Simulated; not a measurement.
## Property card for CuCl

CuCl:
```
CuCl
1.0
    0.00000     2.60374     2.60374
    2.60374     0.00000     2.60374
    2.60374     2.60374     0.00000
Cu Cl
1 1
Direct
  0.00000   0.00000   0.00000
  0.75000   0.75000   0.75000
```

Space group F-43m (No. 216), zinc blende; conventional cell a = b = c = 5.2075 Å, α = β = γ = 90.00°.

Method: DFT-LDA with PAW potentials. Structure relaxed to zero pressure with the same functional. Other levels are named where they apply.

Cell and energy:

```yaml
volume_per_atom: 17.65 Å³
density: 4.66 g/cm³
Formation energy from the elements (no fitted shifts): -0.40 eV/atom
```

Electronic structure:

```yaml
band_gap: 0.64 eV (direct)
valence_band_maximum: at Γ
conduction_band_minimum: at Γ
electron_effective_mass: 0.20 mₑ (isotropic)
Hole effective mass, band 1 of 3 at the edge: 1.2 along [100], 5.3 along [110], 2.5 along [111] (mₑ)
Hole effective mass, band 2 of 3 at the edge: 1.2 along [100], 1.2 along [110], 2.5 along [111] (mₑ)
Hole effective mass, band 3 of 3 at the edge: 0.34 along [100], 0.28 along [110], 0.26 along [111] (mₑ)
```

Mechanics:

```yaml
Bulk modulus (Birch–Murnaghan fit): 74.4 GPa
Pressure derivative B′: 5.1
Elastic constants (relaxed ions, GPa): C11 = 83.7, C12 = 69.7, C44 = 18.2
mechanical_stability: stable (all eigenvalues of C positive)
hill_bulk_and_shear_moduli: 74.3 and 12.4 GPa
Young's modulus: 35.3 GPa
Poisson's ratio: 0.42
debye_temperature_from_the_elastic_constants: 212 K
Piezoelectric stress constants (proper, relaxed ions, C/m²): e14 = e25 = e36 = -0.41
```

Dielectric response:

```yaml
Electronic dielectric constant ε∞ (DFPT): 5.61
Static dielectric constant ε0 (ions relaxed, cell fixed): 7.32
Born charges (a third of the trace): Cu +1.00, Cl -1.00 e
Largest static χ(2) component: 200 pm/V
```

Phonons:

```yaml
Highest zone-centre frequency (without LO–TO term): 190 cm⁻¹
zone_centre_stability: no imaginary mode at Γ
dynamical_stability_on_the_path: stable (no imaginary branch)
zero_point_energy: 29.6 meV/atom
Vibrational entropy at 300 K: 38.8 J/(K·mol of atoms)
```

Measured values beside these (the calculation is for a static lattice, so differences also hold thermal and zero-point effects unless the basis says static lattice):

| quantity | measured | LDA | basis and source |
|---|---|---|---|
| gap (eV) | 3.39 | 0.64 | 0 K or low temperature; 2 K; as given in arXiv:1206.3780 |
| a (Å) | 5.409 | 5.207 | 0 K or low temperature; extrapolated to low temperature; as given in arXiv:1206.3780 |
| B₀ (GPa) | 38.1 | 74.4 | temperature not stated; as given in Abhijith M. Gopakumar, M. K. Gupta, R. Mittal et al., Physical Chemistry Chemical Physics (2017), arXiv:1612.07068 |
| ε∞ | 3.61 | 5.61 | room temperature; as given in Albert Feldman, Deane Horowitz, Journal of the Optical Society of America (1969), doi:10.1364/josa.59.001406 |
| ΔH_f (eV/atom) | -0.71 | -0.40 | room temperature; 298 K; as given in CRC Handbook of Chemistry and Physics, Standard Thermodynamic Properties of Chemical Substances |

The cell was relaxed with LDA under the symmetry of its start. The run is not spin-polarised. Signs of piezoelectric constants follow the polarity of the cell as given. The references are the lowest solids computed at this level, not always the standard phases (solids in place of the gases).

Potentials: the earlier of the program's two PAW sets. The files were generated under PBE; for other functionals the program regenerates the frozen cores, and for LDA and PBEsol the local potential too.
